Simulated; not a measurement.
**Computed properties of Te**

Te:
```
Te
1.0
    4.31423     0.00000     0.00000
   -2.15711     3.73623     0.00000
    0.00000     0.00000     5.97338
Te
3
Cartesian
  1.22895   0.00000   1.99113
 -0.61447   1.06430   3.98225
  1.54264   2.67193   0.00000
```

Space group P3_121 (No. 152), trigonal Se type; conventional cell a = 4.314 Å, b = 4.314 Å, c = 5.973 Å, α = 90.00°, β = 90.00°, γ = 120.00°.

Method: the unnamed program at the PBE+D3(BJ) level (PAW). Structure relaxed to zero pressure with the same functional. Other levels are named where they apply.

**Cell and energy**

```yaml
volume_per_atom: 32.09 Å³
density: 6.60 g/cm³
```

**Electronic structure**

```yaml
electronic_character: no gap, with almost no states at the Fermi level (zero-gap or semimetallic)
Density of states at the Fermi level: 0.00 states/eV per atom (mean over ±0.08 eV)
```

Measured values beside these (the calculation is for a static lattice, so differences also hold thermal and zero-point effects unless the basis says static lattice):

```tsv
quantity	measured	PBE+D3(BJ)	basis and source
gap (eV)	0.33	0.00 (no spin–orbit coupling)	compiled measured gap; kind and temperature not stated; temperature not stated; as given in Manish Kothakonda, Aaron D. Kaplan, Eric B. Isaacs et al., ACS Materials Au (2022), arXiv:2208.02841
V (Å³/atom)	33.30	32.09	static lattice; 0 K; as given in K. Lejaeghere, V. Van Speybroeck, G. Van Oost et al., Critical reviews in solid state and materials sciences (2013), arXiv:1204.2733
```

Symmetry was held in the PBE+D3(BJ) relaxation. Scalar-relativistic: spin–orbit coupling is off unless named, which matters more the heavier the elements.

Potentials: the later of the program's two PAW sets.
